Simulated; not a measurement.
**AlSiNH (doublet): relaxing a cheap start**

Aim: relax a generated start of AlSiNH (doublet) and see which bonds hold.

Program: an electronic-structure code, Gaussian basis. Level of theory: UKS PBE0/def2-TZVP. These are calculated values, not measurements.

### Step 1. Starting geometry

4 atoms, charge 0, spin multiplicity 2.

Atoms are counted from 1 here; the program's logs count them from 0.

Bond lengths: Al1–Si2 2.459 Å, Al1–H4 1.654 Å, Si2–N3 1.576 Å. Angles: Si2–Al1–H4 157.4°, Al1–Si2–N3 161.3°.

The start was built by rule and, where that kept it together, relaxed with GFN2-xTB. Sticks and bond lists go by distance. 

### Step 2. The run

Input file in.yaml:

```yaml
crystal:
  periodic: [false, false, false]
  atoms:
    - {symbol: Al, position_ang: [-1.476877, 0.951703, 0.004251]}
    - {symbol: Si, position_ang: [0.502774, -0.507194, -0.004149]}
    - {symbol: N, position_ang: [2.004348, -0.986804, -0.001273]}
    - {symbol: H, position_ang: [-2.328069, 2.369446, 0.019522]}
basis:
  gaussian: {orbitals: def2-TZVP}
magnetization: {spin_polarized: true, initial_magnetization: 1}
hamiltonian: {xc: pbe0}
relax: {f_tol: 0.004, max_steps: 80}
```

Launch:

```bash
> dft run in.yaml --threads 1 --pin off --events-out ev --progress --plain --max-ram 2176MiB
```

Log:

```text
Functional definition: PBE0
  name "PBE0"
  cite "Adamo & Barone, J. Chem. Phys. 110, 6158 (1999) doi:10.1063/1.478522"
  cite "Perdew, Burke & Ernzerhof, Phys. Rev. Lett. 77, 3865 (1996) doi:10.1103/PhysRevLett.77.3865"
  parent pbe
  parameter a = 0.25
  parameter kappa = 0.804
  parameter beta = 0.06672455060314922
  exchange = (1 - a)*pbe_x(kappa = kappa, mu = beta*pi^2/3) + a*exact_x
  correlation = pbe_c(beta = beta)
746 factors; their error is unknown
mean field evaluation 1: about -15948.1510 eV, gradient 6.1e1 eV
mean field evaluation 2: about -15731.8270 eV, gradient 1.4e2 eV
mean field evaluation 4: about -15957.1171 eV, gradient 4.0e1 eV
mean field evaluation 8: about -15968.5666 eV, gradient 8.1e-1 eV
mean field evaluation 16: about -15968.6454 eV, gradient 7.6e-2 eV
mean field evaluation 32: about -15968.6489 eV, gradient 6.1e-4 eV
mean field evaluation 64: about -15968.6489 eV, gradient 1.7e-5 eV
mean field -15968.64892436 eV, -586.8370240312 hartree, gradient 1.7e-5 eV, S^2 0.917790; 6 other end points of the search recorded, 0 dependent functions left out
the calculation of the forces begins
reference -15968.64895309 eV, -586.8370250872 hartree; 18, 17 occupied and 93, 94 virtual orbitals, 746 factors
relax step   1: F+E_penalty+E_count = -15968.64892436 eV  Δ(F+E_penalty+E_count) = +0.000e0 eV  max|allowed force component| = 1.339e0 eV/Å  Δτ_max = 0.0000 Å  (157 SCF iters, accepted)
these checks for a lower state are left out or cut short: starts, cluster_reference, orbital_swaps, neighbouring_geometries, increment
746 factors; their error is unknown
mean field -15969.02146024 eV, -586.8507144722 hartree, gradient 3.6e-7 eV, S^2 0.790252; 0 other end points of the search recorded, 0 dependent functions left out
the calculation of the forces begins
reference -15969.02148822 eV, -586.8507155006 hartree; 18, 17 occupied and 93, 94 virtual orbitals, 746 factors
relax step   2: F+E_penalty+E_count = -15969.02146024 eV  Δ(F+E_penalty+E_count) = -3.725e-1 eV  max|allowed force component| = 7.629e-1 eV/Å  Δτ_max = 0.1991 Å  (130 SCF iters, accepted)
these checks for a lower state are left out or cut short: starts, cluster_reference, orbital_swaps, neighbouring_geometries, increment
746 factors; their error is unknown
mean field evaluation 96: about -15969.2209 eV, gradient 1.9e-4 eV
mean field -15969.22088736 eV, -586.8580432837 hartree, gradient 1.1e-5 eV, S^2 0.848527; 0 other end points of the search recorded, 0 dependent functions left out
the calculation of the forces begins
reference -15969.22091543 eV, -586.8580443152 hartree; 18, 17 occupied and 93, 94 virtual orbitals, 746 factors
relax step   3: F+E_penalty+E_count = -15969.22088736 eV  Δ(F+E_penalty+E_count) = -1.994e-1 eV  max|allowed force component| = 1.138e0 eV/Å  Δτ_max = 0.1975 Å  (82 SCF iters, accepted)
these checks for a lower state are left out or cut short: starts, cluster_reference, orbital_swaps, neighbouring_geometries, increment
746 factors; their error is unknown
mean field -15969.30489637 eV, -586.8611305579 hartree, gradient 2.0e-5 eV, S^2 0.955282; 0 other end points of the search recorded, 0 dependent functions left out
the calculation of the forces begins
reference -15969.30492438 eV, -586.8611315874 hartree; 18, 17 occupied and 93, 94 virtual orbitals, 746 factors
relax step   4: F+E_penalty+E_count = -15969.30489637 eV  Δ(F+E_penalty+E_count) = -8.401e-2 eV  max|allowed force component| = 9.234e-1 eV/Å  Δτ_max = 0.1949 Å  (70 SCF iters, accepted)
these checks for a lower state are left out or cut short: starts, cluster_reference, orbital_swaps, neighbouring_geometries, increment
746 factors; their error is unknown
mean field -15969.35099369 eV, -586.8628246031 hartree, gradient 1.7e-5 eV, S^2 0.990622; 0 other end points of the search recorded, 0 dependent functions left out
the calculation of the forces begins
reference -15969.35102138 eV, -586.8628256209 hartree; 18, 17 occupied and 93, 94 virtual orbitals, 746 factors
relax step   5: F+E_penalty+E_count = -15969.35099369 eV  Δ(F+E_penalty+E_count) = -4.610e-2 eV  max|allowed force component| = 6.223e-1 eV/Å  Δτ_max = 0.1587 Å  (61 SCF iters, accepted)
these checks for a lower state are left out or cut short: starts, cluster_reference, orbital_swaps, neighbouring_geometries, increment
746 factors; their error is unknown
mean field evaluation 128: about -15969.3833 eV, gradient 2.7e-4 eV
mean field -15969.38331245 eV, -586.8640122958 hartree, gradient 2.3e-5 eV, S^2 1.003132; 0 other end points of the search recorded, 0 dependent functions left out
the calculation of the forces begins
reference -15969.38334020 eV, -586.8640133154 hartree; 18, 17 occupied and 93, 94 virtual orbitals, 746 factors
relax step   6: F+E_penalty+E_count = -15969.38331245 eV  Δ(F+E_penalty+E_count) = -3.232e-2 eV  max|allowed force component| = 6.967e-1 eV/Å  Δτ_max = 0.1353 Å  (58 SCF iters, accepted)
these checks for a lower state are left out or cut short: starts, cluster_reference, orbital_swaps, neighbouring_geometries, increment
746 factors; their error is unknown
mean field -15969.40704274 eV, -586.8648843677 hartree, gradient 2.2e-5 eV, S^2 0.993087; 0 other end points of the search recorded, 0 dependent functions left out
the calculation of the forces begins
reference -15969.40707030 eV, -586.8648853808 hartree; 18, 17 occupied and 93, 94 virtual orbitals, 746 factors
relax step   7: F+E_penalty+E_count = -15969.40704274 eV  Δ(F+E_penalty+E_count) = -2.373e-2 eV  max|allowed force component| = 6.126e-1 eV/Å  Δτ_max = 0.1143 Å  (78 SCF iters, accepted)
these checks for a lower state are left out or cut short: starts, cluster_reference, orbital_swaps, neighbouring_geometries, increment
746 factors; their error is unknown
mean field -15969.42510120 eV, -586.8655480039 hartree, gradient 3.3e-5 eV, S^2 0.959903; 0 other end points of the search recorded, 0 dependent functions left out
the calculation of the forces begins
reference -15969.42512866 eV, -586.8655490133 hartree; 18, 17 occupied and 93, 94 virtual orbitals, 746 factors
relax step   8: F+E_penalty+E_count = -15969.42510120 eV  Δ(F+E_penalty+E_count) = -1.806e-2 eV  max|allowed force component| = 1.109e-1 eV/Å  Δτ_max = 0.0842 Å  (53 SCF iters, accepted)
these checks for a lower state are left out or cut short: starts, cluster_reference, orbital_swaps, neighbouring_geometries, increment
746 factors; their error is unknown
mean field -15969.40033304 eV, -586.8646377909 hartree, gradient 2.0e-5 eV, S^2 0.991794; 0 other end points of the search recorded, 0 dependent functions left out
the calculation of the forces begins
reference -15969.40036085 eV, -586.8646388128 hartree; 18, 17 occupied and 93, 94 virtual orbitals, 746 factors
relax step   9: F+E_penalty+E_count = -15969.40033304 eV  Δ(F+E_penalty+E_count) = +2.477e-2 eV  max|allowed force component| = 1.539e0 eV/Å  Δτ_max = 0.1726 Å  (62 SCF iters, rejected (line search))
these checks for a lower state are left out or cut short: starts, cluster_reference, orbital_swaps, neighbouring_geometries, increment
746 factors; their error is unknown
mean field evaluation 160: about -15969.3838 eV, gradient 1.1e-1 eV
mean field -15969.43279425 eV, -586.8658307182 hartree, gradient 2.1e-5 eV, S^2 0.957514; 0 other end points of the search recorded, 0 dependent functions left out
the calculation of the forces begins
reference -15969.43282179 eV, -586.8658317303 hartree; 18, 17 occupied and 93, 94 virtual orbitals, 746 factors
relax step  10: F+E_penalty+E_count = -15969.43279425 eV  Δ(F+E_penalty+E_count) = -7.693e-3 eV  max|allowed force component| = 7.913e-2 eV/Å  Δτ_max = 0.0721 Å  (52 SCF iters, accepted)
these checks for a lower state are left out or cut short: starts, cluster_reference, orbital_swaps, neighbouring_geometries, increment
746 factors; their error is unknown
mean field -15969.44133041 eV, -586.8661444166 hartree, gradient 1.8e-5 eV, S^2 0.949573; 0 other end points of the search recorded, 0 dependent functions left out
the calculation of the forces begins
reference -15969.44135798 eV, -586.8661454297 hartree; 18, 17 occupied and 93, 94 virtual orbitals, 746 factors
relax step  11: F+E_penalty+E_count = -15969.44133041 eV  Δ(F+E_penalty+E_count) = -8.536e-3 eV  max|allowed force component| = 3.719e-1 eV/Å  Δτ_max = 0.0980 Å  (58 SCF iters, accepted)
these checks for a lower state are left out or cut short: starts, cluster_reference, orbital_swaps, neighbouring_geometries, increment
746 factors; their error is unknown
mean field -15969.46457938 eV, -586.8669988005 hartree, gradient 1.9e-5 eV, S^2 0.919959; 0 other end points of the search recorded, 0 dependent functions left out
the calculation of the forces begins
reference -15969.46460680 eV, -586.8669998082 hartree; 18, 17 occupied and 93, 94 virtual orbitals, 746 factors
relax step  12: F+E_penalty+E_count = -15969.46457938 eV  Δ(F+E_penalty+E_count) = -2.325e-2 eV  max|allowed force component| = 8.740e-1 eV/Å  Δτ_max = 0.1470 Å  (58 SCF iters, accepted)
these checks for a lower state are left out or cut short: starts, cluster_reference, orbital_swaps, neighbouring_geometries, increment
746 factors; their error is unknown
mean field -15969.60873005 eV, -586.8722962399 hartree, gradient 1.5e-5 eV, S^2 0.816046; 0 other end points of the search recorded, 0 dependent functions left out
the calculation of the forces begins
reference -15969.60875741 eV, -586.8722972452 hartree; 18, 17 occupied and 93, 94 virtual orbitals, 746 factors
relax step  13: F+E_penalty+E_count = -15969.60873005 eV  Δ(F+E_penalty+E_count) = -1.442e-1 eV  max|allowed force component| = 1.896e0 eV/Å  Δτ_max = 0.1950 Å  (80 SCF iters, accepted)
these checks for a lower state are left out or cut short: starts, cluster_reference, orbital_swaps, neighbouring_geometries, increment
746 factors; their error is unknown
mean field evaluation 192: about -15969.5379 eV, gradient 7.5e0 eV
mean field -15970.14662129 eV, -586.8920633783 hartree, gradient 3.3e-5 eV, S^2 0.754439; 0 other end points of the search recorded, 0 dependent functions left out
the calculation of the forces begins
reference -15970.14664876 eV, -586.8920643878 hartree; 18, 17 occupied and 93, 94 virtual orbitals, 746 factors
relax step  14: F+E_penalty+E_count = -15970.14662129 eV  Δ(F+E_penalty+E_count) = -5.379e-1 eV  max|allowed force component| = 1.911e0 eV/Å  Δτ_max = 0.1964 Å  (53 SCF iters, accepted)
these checks for a lower state are left out or cut short: starts, cluster_reference, orbital_swaps, neighbouring_geometries, increment
746 factors; their error is unknown
mean field -15970.90510485 eV, -586.9199371348 hartree, gradient 1.6e-5 eV, S^2 0.756059; 0 other end points of the search recorded, 0 dependent functions left out
the calculation of the forces begins
reference -15970.90513219 eV, -586.9199381398 hartree; 18, 17 occupied and 93, 94 virtual orbitals, 746 factors
relax step  15: F+E_penalty+E_count = -15970.90510485 eV  Δ(F+E_penalty+E_count) = -7.585e-1 eV  max|allowed force component| = 2.314e0 eV/Å  Δτ_max = 0.1950 Å  (46 SCF iters, accepted)
these checks for a lower state are left out or cut short: starts, cluster_reference, orbital_swaps, neighbouring_geometries, increment
746 factors; their error is unknown
mean field -15971.64075466 eV, -586.9469717670 hartree, gradient 1.8e-5 eV, S^2 0.756000; 0 other end points of the search recorded, 0 dependent functions left out
the calculation of the forces begins
reference -15971.64078199 eV, -586.9469727712 hartree; 18, 17 occupied and 93, 94 virtual orbitals, 746 factors
relax step  16: F+E_penalty+E_count = -15971.64075466 eV  Δ(F+E_penalty+E_count) = -7.356e-1 eV  max|allowed force component| = 2.654e0 eV/Å  Δτ_max = 0.1965 Å  (44 SCF iters, accepted)
these checks for a lower state are left out or cut short: starts, cluster_reference, orbital_swaps, neighbouring_geometries, increment
746 factors; their error is unknown
mean field -15972.00375120 eV, -586.9603116436 hartree, gradient 1.8e-5 eV, S^2 0.754717; 0 other end points of the search recorded, 0 dependent functions left out
the calculation of the forces begins
reference -15972.00377833 eV, -586.9603126405 hartree; 18, 17 occupied and 93, 94 virtual orbitals, 746 factors
relax step  17: F+E_penalty+E_count = -15972.00375120 eV  Δ(F+E_penalty+E_count) = -3.630e-1 eV  max|allowed force component| = 2.174e0 eV/Å  Δτ_max = 0.1949 Å  (43 SCF iters, accepted)
these checks for a lower state are left out or cut short: starts, cluster_reference, orbital_swaps, neighbouring_geometries, increment
746 factors; their error is unknown
mean field evaluation 224: about -15972.0104 eV, gradient 4.6e0 eV
mean field -15972.16950764 eV, -586.9664030804 hartree, gradient 1.3e-5 eV, S^2 0.754662; 0 other end points of the search recorded, 0 dependent functions left out
the calculation of the forces begins
reference -15972.16953419 eV, -586.9664040561 hartree; 18, 17 occupied and 93, 94 virtual orbitals, 746 factors
relax step  18: F+E_penalty+E_count = -15972.16950764 eV  Δ(F+E_penalty+E_count) = -1.658e-1 eV  max|allowed force component| = 5.136e-1 eV/Å  Δτ_max = 0.1723 Å  (38 SCF iters, accepted)
these checks for a lower state are left out or cut short: starts, cluster_reference, orbital_swaps, neighbouring_geometries, increment
746 factors; their error is unknown
mean field -15972.21497922 eV, -586.9680741303 hartree, gradient 2.1e-5 eV, S^2 0.754237; 0 other end points of the search recorded, 0 dependent functions left out
the calculation of the forces begins
reference -15972.21500582 eV, -586.9680751077 hartree; 18, 17 occupied and 93, 94 virtual orbitals, 746 factors
relax step  19: F+E_penalty+E_count = -15972.21497922 eV  Δ(F+E_penalty+E_count) = -4.547e-2 eV  max|allowed force component| = 3.018e-1 eV/Å  Δτ_max = 0.0849 Å  (37 SCF iters, accepted)
these checks for a lower state are left out or cut short: starts, cluster_reference, orbital_swaps, neighbouring_geometries, increment
746 factors; their error is unknown
mean field -15972.29284226 eV, -586.9709355440 hartree, gradient 2.3e-5 eV, S^2 0.753558; 0 other end points of the search recorded, 0 dependent functions left out
the calculation of the forces begins
reference -15972.29286888 eV, -586.9709365225 hartree; 18, 17 occupied and 93, 94 virtual orbitals, 746 factors
relax step  20: F+E_penalty+E_count = -15972.29284226 eV  Δ(F+E_penalty+E_count) = -7.786e-2 eV  max|allowed force component| = 7.497e-1 eV/Å  Δτ_max = 0.1922 Å  (44 SCF iters, accepted)
these checks for a lower state are left out or cut short: starts, cluster_reference, orbital_swaps, neighbouring_geometries, increment
746 factors; their error is unknown
mean field -15972.37947898 eV, -586.9741193847 hartree, gradient 1.3e-5 eV, S^2 0.753015; 0 other end points of the search recorded, 0 dependent functions left out
the calculation of the forces begins
reference -15972.37950599 eV, -586.9741203776 hartree; 18, 17 occupied and 93, 94 virtual orbitals, 746 factors
relax step  21: F+E_penalty+E_count = -15972.37947898 eV  Δ(F+E_penalty+E_count) = -8.664e-2 eV  max|allowed force component| = 8.130e-1 eV/Å  Δτ_max = 0.1956 Å  (44 SCF iters, accepted)
these checks for a lower state are left out or cut short: starts, cluster_reference, orbital_swaps, neighbouring_geometries, increment
746 factors; their error is unknown
mean field evaluation 256: about -15972.4264 eV, gradient 3.6e-2 eV
mean field -15972.47536535 eV, -586.9776431439 hartree, gradient 1.1e-5 eV, S^2 0.752986; 0 other end points of the search recorded, 0 dependent functions left out
the calculation of the forces begins
reference -15972.47539220 eV, -586.9776441305 hartree; 18, 17 occupied and 93, 94 virtual orbitals, 746 factors
relax step  22: F+E_penalty+E_count = -15972.47536535 eV  Δ(F+E_penalty+E_count) = -9.589e-2 eV  max|allowed force component| = 2.793e-1 eV/Å  Δτ_max = 0.2000 Å  (42 SCF iters, accepted)
these checks for a lower state are left out or cut short: starts, cluster_reference, orbital_swaps, neighbouring_geometries, increment
746 factors; their error is unknown
mean field -15972.51490372 eV, -586.9790961522 hartree, gradient 1.2e-5 eV, S^2 0.753318; 0 other end points of the search recorded, 0 dependent functions left out
the calculation of the forces begins
reference -15972.51493072 eV, -586.9790971446 hartree; 18, 17 occupied and 93, 94 virtual orbitals, 746 factors
relax step  23: F+E_penalty+E_count = -15972.51490372 eV  Δ(F+E_penalty+E_count) = -3.954e-2 eV  max|allowed force component| = 4.627e-2 eV/Å  Δτ_max = 0.1616 Å  (42 SCF iters, accepted)
these checks for a lower state are left out or cut short: starts, cluster_reference, orbital_swaps, neighbouring_geometries, increment
746 factors; their error is unknown
mean field -15972.51552669 eV, -586.9791190459 hartree, gradient 2.2e-5 eV, S^2 0.753307; 0 other end points of the search recorded, 0 dependent functions left out
the calculation of the forces begins
reference -15972.51555370 eV, -586.9791200387 hartree; 18, 17 occupied and 93, 94 virtual orbitals, 746 factors
relax step  24: F+E_penalty+E_count = -15972.51552669 eV  Δ(F+E_penalty+E_count) = -6.230e-4 eV  max|allowed force component| = 6.872e-2 eV/Å  Δτ_max = 0.0113 Å  (37 SCF iters, accepted)
these checks for a lower state are left out or cut short: starts, cluster_reference, orbital_swaps, neighbouring_geometries, increment
746 factors; their error is unknown
mean field -15972.51867575 eV, -586.9792347718 hartree, gradient 1.6e-5 eV, S^2 0.753493; 0 other end points of the search recorded, 0 dependent functions left out
the calculation of the forces begins
reference -15972.51870280 eV, -586.9792357659 hartree; 18, 17 occupied and 93, 94 virtual orbitals, 746 factors
relax step  25: F+E_penalty+E_count = -15972.51867575 eV  Δ(F+E_penalty+E_count) = -3.149e-3 eV  max|allowed force component| = 4.758e-2 eV/Å  Δτ_max = 0.0484 Å  (38 SCF iters, accepted)
these checks for a lower state are left out or cut short: starts, cluster_reference, orbital_swaps, neighbouring_geometries, increment
746 factors; their error is unknown
mean field evaluation 288: about -15972.5188 eV, gradient 4.0e-4 eV
mean field -15972.51884942 eV, -586.9792411542 hartree, gradient 1.3e-5 eV, S^2 0.753510; 0 other end points of the search recorded, 0 dependent functions left out
the calculation of the forces begins
reference -15972.51887648 eV, -586.9792421485 hartree; 18, 17 occupied and 93, 94 virtual orbitals, 746 factors
relax step  26: F+E_penalty+E_count = -15972.51884942 eV  Δ(F+E_penalty+E_count) = -1.737e-4 eV  max|allowed force component| = 2.421e-2 eV/Å  Δτ_max = 0.0115 Å  (37 SCF iters, accepted)
these checks for a lower state are left out or cut short: starts, cluster_reference, orbital_swaps, neighbouring_geometries, increment
746 factors; their error is unknown
mean field -15972.51885699 eV, -586.9792414324 hartree, gradient 2.5e-5 eV, S^2 0.753518; 0 other end points of the search recorded, 0 dependent functions left out
the calculation of the forces begins
reference -15972.51888405 eV, -586.9792424266 hartree; 18, 17 occupied and 93, 94 virtual orbitals, 746 factors
relax step  27: F+E_penalty+E_count = -15972.51885699 eV  Δ(F+E_penalty+E_count) = -7.569e-6 eV  max|allowed force component| = 2.194e-4 eV/Å  Δτ_max = 0.0020 Å  (31 SCF iters, accepted)
746 factors; their error is unknown
mean field evaluation 320: about -15972.5189 eV, gradient 1.0e-5 eV
mean field -15972.51885699 eV, -586.9792414324 hartree, gradient 2.5e-5 eV, S^2 0.753518; 1 other end points of the search recorded, 0 dependent functions left out
the calculation of the forces begins
reference -15972.51888405 eV, -586.9792424266 hartree; 18, 17 occupied and 93, 94 virtual orbitals, 746 factors
Total energy: -15972.51888405 eV, -586.9792424266 hartree
Atom 0 at    -1.415823     0.154742    -0.007099 Å, force    -0.000219     0.000132    -0.000001 eV/Å
Atom 1 at     1.923690    -0.041313     0.012144 Å, force     0.000194    -0.000169    -0.000003 eV/Å
Atom 2 at     0.363389     0.140298     0.004475 Å, force     0.000026     0.000218     0.000007 eV/Å
Atom 3 at    -2.169080     1.573424     0.008830 Å, force    -0.000001    -0.000181    -0.000003 eV/Å
Dipole moment:     0.257869    -0.103802     0.000180 e Å
```

Wall time 2.6 min (1 thread of Arm Neoverse V2, shared host); peak memory 0.3 GiB.

Relaxation path: (the energy doesn't fall at every step)

```tsv
step	energy from step 1 (eV)	largest force component (eV/Å)
1	0.0000	1.3388
2	-0.3725	0.7629
3	-0.5720	1.1376
4	-0.6560	0.9234
5	-0.7021	0.6223
6	-0.7344	0.6967
7	-0.7581	0.6126
8	-0.7762	0.1109
9	-0.7514	1.5392
10	-0.7839	0.0791
11	-0.7924	0.3719
12	-0.8157	0.8740
13	-0.9598	1.8957
14	-1.4977	1.9107
15	-2.2562	2.3137
16	-2.9918	2.6537
17	-3.3548	2.1737
18	-3.5206	0.5136
19	-3.5661	0.3018
20	-3.6439	0.7497
21	-3.7306	0.8130
22	-3.8264	0.2793
23	-3.8660	0.0463
24	-3.8666	0.0687
25	-3.8698	0.0476
26	-3.8699	0.0242
27	-3.8699	0.0002
```

Distances of close pairs at the start and the end, largest changes first:

```tsv
bond	before (Å)	after (Å)	change (Å)
Al1–N3	3.985	1.779	-2.205
Al1–Si2	2.459	3.345	+0.886
Al1–H4	1.654	1.606	-0.047
Si2–N3	1.576	1.571	-0.005
```

Mulliken charges at the end point, from the report:

```tsv
atom	value (e)
Al1	0.19
Si2	0.21
N3	-0.31
H4	-0.09
```

At the end: Bond lengths: Al1–N3 1.779 Å, Al1–H4 1.606 Å, Si2–N3 1.571 Å. Angles: N3–Al1–H4 118.4°, Al1–N3–Si2 173.8°.

### Step 3. Results

```
                  quantity           value
                     steps              27
             energy gained        3.870 eV
shift from the start (rms)         1.225 Å
              total energy  -15972.5189 eV
             dipole moment          1.34 D
                      ⟨S²⟩           0.754
```

In words: By distance, Al1–N3 formed and Al1–Si2 opened. Al1–N3 went from 3.985 to 1.779 Å. No vibrations were run, so this is a stationary point, not a proven minimum, and this spin need not be the ground state's.
